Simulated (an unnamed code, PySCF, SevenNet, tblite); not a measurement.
# Lattice constant a of zinc-blende AlP: levels of theory against measurement

Reference value: 5.451 Å (measured, static lattice: zero-point anharmonic expansion removed; as tabulated in Mejia-Rodriguez and Trickey (2018), arXiv:1807.09216).

What do IPEA1-xTB, SevenNet-l3i5, LDA, PBE, rVV10, B3LYP (VWN-RPA form), HSE06, LC-ωPBE, Hartree–Fock, MP2, CCSD, CCSD(T) give, and how far is each from the reference?


| level (code) | value (Å) | error (%) |
|---|---|---|
| IPEA1-xTB (tblite) | 5.480 | +0.53 |
| SevenNet-l3i5 | 5.500 | +0.90 |
| LDA (unnamed code) | 5.434 | -0.31 |
| PBE (unnamed code) | 5.508 | +1.05 |
| rVV10 (unnamed code) | 5.517 | +1.21 |
| B3LYP (VWN-RPA form) (unnamed code) | 5.517 | +1.21 |
| HSE06 (unnamed code) | 5.476 | +0.46 |
| LC-ωPBE (unnamed code) | 5.430 | -0.39 |
| Hartree–Fock (unnamed code) | 5.538 | +1.60 |
| MP2 (PySCF) | 5.441 ± 0.02 | -0.18 |
| CCSD (PySCF) | 5.462 ± 0.02 | +0.20 |
| CCSD(T) (PySCF) | 5.465 ± 0.02 | +0.26 |

Leaving aside IPEA1-xTB (doubt noted below): Once the reference is moved by up to 0.10 % (a margin picked here for doubts on the reference and the settings) and values within 0.10 % count as equal, the nearest by central value can be MP2 (-0.18 %), CCSD (+0.20 %) or CCSD(T) (+0.26 %). Their bars of ± 0.02 Å are wider than their lead over LDA, LC-ωPBE and HSE06, so the order among these six isn't settled. Farthest off in the whole table: Hartree–Fock (+1.60 %). Within 2 %: SevenNet-l3i5, LDA, PBE, rVV10, B3LYP (VWN-RPA form), HSE06, LC-ωPBE, Hartree–Fock, MP2, CCSD, CCSD(T).

A ± on a computed value is a rough bar: the spread of its extrapolation, a floor set from checks against published values, or a statistical error. IPEA1-xTB: this parameter set was refitted to ionisation energies, not structures. IPEA1-xTB: the run uses a supercell at the zone centre in place of a k mesh. Cutoffs and k meshes differ between the levels. The unnamed code's density-functional and Hartree–Fock values are scalar-relativistic unless marked +SOC, with PAW data made under PBE.

Machine-learned potentials (SevenNet-l3i5) are trained on DFT data: a solid inside that data is no test of them.

Differences are worked out from the printed values.

The unnamed code is an electronic-structure program.
